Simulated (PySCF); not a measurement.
Molecule: `CP(C)C`, C3H9P.

Structure with atom numbers: `[CH3:1][P:2]([CH3:3])[CH3:4]` (H(Xn): hydrogen on atom n).

Spin–spin couplings on one PBE0-D3(BJ)/def2-SVP geometry, PySCF 2.14, gas phase, non-relativistic, equivalent pairs averaged (spin–dipole term only in couplings to heteroatoms); isotopes ³¹P, ¹H, ¹³C; basis pcJ-1.

Reference values (Hz): ²J(P2,H(C1)) = 2.7 (measured; solution; Edward Joseph Lukosius, Part I. Spectroscopic Studies of Four- and Five-Coordinate Transition Metal Complexes with Tertiary Phosphorus Ligands; Part II. Reactions of Some Cyanophosphines with Diborane); ¹J(P2,C1) = 13.5 (measured; solution; Frank Julian Weigert, Carbon-13 Magnetic Resonance Spectroscopy, Ph.D. thesis, California Institute of Technology, 1968).

**Question.** How do the couplings (Hz) change with the functional? Times are CPU seconds on 1 thread of an Intel Xeon Platinum 8488C, shared host.

**Answer.** 
```tsv
functional	functions	²J(P2,H(C1))	¹J(P2,C1)	mean abs. error	core-s
HF	202	-11.5	55.7	25.5	18
LDA	202	10.9	-48.7	21.8	14
PBE	202	10.2	-42.8	18.5	18
KT2	202	9.5	-36.0	14.6	25
PBE0	202	6.8	-25.6	8.1	24
B97-2	202	8.3	-12.0	3.6	28
CAM-B3LYP	202	8.6	-25.0	8.7	36
```

Errors compare magnitudes, without vibrational corrections, and the largest couplings weigh most in the mean. Closest: B97-2; furthest: HF.
